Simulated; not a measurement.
## Property card for Li₂Se

Li₂Se:
```
Li2Se
1.0
    0.00000     2.97239     2.97239
    2.97239     0.00000     2.97239
    2.97239     2.97239     0.00000
Li Se
2 1
Direct
  0.25000   0.25000   0.25000
  0.75000   0.75000   0.75000
  0.00000   0.00000   0.00000
```

Space group Fm-3m (No. 225), anti-fluorite; conventional cell a = b = c = 5.945 Å, α = β = γ = 90.00°.

Method: PBEsol (plane waves, PAW). Geometry: relaxed at this level of theory. Other levels are named where they apply.

**Cell and energy**

```
Quantity                                                       Value
-----------------------------------------------------  -------------
Volume per atom                                             17.51 Å³
Density                                                   2.94 g/cm³
Formation energy from the elements (no fitted shifts)  -1.26 eV/atom
```

**Electronic structure**

```
Item                                                                                                                      Result
---------------------------------------------------------------------  ---------------------------------------------------------
Band gap                                                                                                      2.82 eV (indirect)
Valence-band maximum                                                                                                        at Γ
Conduction-band minimum                                                                              at X (3 equivalent valleys)
Smallest direct gap on the standard path                                                                                 3.36 eV
Electron effective mass                                                                   0.31, 0.31, 0.61 mₑ (principal values)
Electron effective mass with spin–orbit coupling                                          0.31, 0.31, 0.61 mₑ (principal values)
Hole effective mass, band 1 of 3 at the edge                             0.78 along [100], 6.0 along [110], 1.9 along [111] (mₑ)
Hole effective mass, band 2 of 3 at the edge                            0.78 along [100], 0.78 along [110], 1.9 along [111] (mₑ)
Hole effective mass, band 3 of 3 at the edge                           0.35 along [100], 0.25 along [110], 0.23 along [111] (mₑ)
Hole effective mass with spin–orbit coupling, band 1 of 2 at the edge    0.76 along [100], 1.4 along [110], 1.8 along [111] (mₑ)
Hole effective mass with spin–orbit coupling, band 2 of 2 at the edge  0.41 along [100], 0.33 along [110], 0.31 along [111] (mₑ)
HSE06 gap on the PBEsol cell                                                                                             3.80 eV
Gap with spin–orbit coupling                                                                                             2.69 eV
```

**Mechanics**

```
Property                                                                      Result
--------------------------------------------  --------------------------------------
Bulk modulus (Birch–Murnaghan fit)                                          35.1 GPa
Pressure derivative B′                                                           3.9
Elastic constants (relaxed ions, GPa)             C11 = 68.4, C12 = 18.5, C44 = 28.4
Mechanical stability                          stable (all eigenvalues of C positive)
Hill bulk and shear moduli                                         35.1 and 27.0 GPa
Young's modulus                                                             64.4 GPa
Poisson's ratio                                                                 0.19
Debye temperature from the elastic constants                                   383 K
```

**Dielectric response**

```
Item                                                                    Result
--------------------------------------------------------  --------------------
Electronic dielectric constant ε∞ (DFPT)                                  4.42
Static dielectric constant ε0 (ions relaxed, cell fixed)                  7.86
Born charges (a third of the trace)                       Li +0.94, Se -1.88 e
```

**Phonons**

```
Item                                                                Result
--------------------------------------------------  ----------------------
Highest zone-centre frequency (without LO–TO term)                351 cm⁻¹
Zone-centre stability                               no imaginary mode at Γ
```

Measured values beside these (the calculation is for a static lattice, so differences also hold thermal and zero-point effects unless the basis says static lattice):

```tsv
quantity	measured	PBEsol	basis and source
a (Å)	6.002	5.945	temperature not stated; as given in Syrotyuk, Shved, Condensed Matter Physics (2015), arXiv:1510.06546
ΔH_f (eV/atom)	-1.45	-1.26	room temperature; 298 K; as given in Yubo Zhang, Daniil A. Kitchaev, Julia Yang et al., npj Computational Materials (2018), doi:10.1038/s41524-018-0065-z
```

Symmetry was held in the PBEsol relaxation. The references are the lowest solids computed at this level, not always the standard phases. Spin–orbit coupling is left out wherever it is not named.

Potentials: the later of the program's two PAW sets.
